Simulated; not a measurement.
## Property card for Bi

Bi:
```
Bi
1.0
    2.26273     1.30639     3.88287
   -2.26273     1.30639     3.88287
    0.00000    -2.61278     3.88287
Bi
2
Cartesian
  0.00000   0.00000   2.75710
  0.00000   0.00000   8.89151
```

Space group R-3m (No. 166), A7 (α-As type); conventional cell a = b = 4.5255 Å, c = 11.6486 Å, α = β = 90.00°, γ = 120.00°.

Method: PBEsol in a plane-wave PAW code. Structure relaxed to zero pressure with the same functional. Other levels are named where they apply.

### Cell and energy

- Volume per atom: 34.43 Å³
- Density: 10.08 g/cm³

### Electronic structure

* **Electronic character**: no gap, with almost no states at the Fermi level (zero-gap or semimetallic)
* **Density of states at the Fermi level**: 0.02 states/eV per atom (mean over ±0.08 eV)
* **Gap with spin–orbit coupling**: none (metallic)

### Mechanics

- Bulk modulus (Birch–Murnaghan fit): 37.2 GPa
- Pressure derivative B′: 6.9
- Elastic constants (relaxed ions, GPa): C11 = 70.8, C12 = 32.3, C13 = 27.6, C14 = -5.7, C33 = 41.1, C44 = 10.1
- Mechanical stability: stable (all eigenvalues of C positive)
- Hill bulk and shear moduli: 38.0 and 12.7 GPa
- Young's modulus: 34.2 GPa
- Poisson's ratio: 0.35
- Debye temperature from the elastic constants: 115 K

### Phonons

Highest zone-centre frequency: 96 cm^-1
Zone-centre stability: no imaginary mode at Γ

Measured values beside these (the calculation is for a static lattice, so differences also hold thermal and zero-point effects unless the basis says static lattice):

| quantity | measured | PBEsol | basis and source |
|---|---|---|---|
| V (Å³/atom) | 35.13 | 34.43 | static lattice; 0 K; as given in K. Lejaeghere, V. Van Speybroeck, G. Van Oost et al., Critical reviews in solid state and materials sciences (2013), arXiv:1204.2733 |
| B₀ (GPa) | 32.1 | 37.2 | static lattice; 0 K; as given in K. Lejaeghere, V. Van Speybroeck, G. Van Oost et al., Critical reviews in solid state and materials sciences (2013), arXiv:1204.2733 |
| C11 (GPa) | 69.3 | 70.8 | 0 K or low temperature; 4 K; as given in B. Arnaud, S. Lebègue, G. Raffy, Physical review. B. (2016), arXiv:1602.08959 |
| C12 (GPa) | 24.5 | 32.3 | 0 K or low temperature; 4 K; as given in B. Arnaud, S. Lebègue, G. Raffy, Physical review. B. (2016), arXiv:1602.08959 |
| C13 (GPa) | 25.4 | 27.6 | 0 K or low temperature; 4 K; as given in B. Arnaud, S. Lebègue, G. Raffy, Physical review. B. (2016), arXiv:1602.08959 |
| C33 (GPa) | 40.4 | 41.1 | 0 K or low temperature; 4 K; as given in B. Arnaud, S. Lebègue, G. Raffy, Physical review. B. (2016), arXiv:1602.08959 |
| C44 (GPa) | 13.5 | 10.1 | 0 K or low temperature; 4 K; as given in B. Arnaud, S. Lebègue, G. Raffy, Physical review. B. (2016), arXiv:1602.08959 |

The cell was relaxed with PBEsol under the symmetry of its start. As this level gives no gap, shear constants depend on the k-mesh and smearing (Fermi–Dirac, 0.1 eV here). As this level gives no gap, phonon frequencies hold no LO–TO term and depend on the k-mesh and smearing (Fermi–Dirac, 0.1 eV here). Axis ratios of metals converge slowly with the k-mesh, so a and c are less sure than the volume. Spin–orbit coupling is left out wherever it is not named.

Potentials: the earlier of the program's two PAW sets. The files were generated under PBE; for other functionals the program regenerates the frozen cores, and for LDA and PBEsol the local potential too.
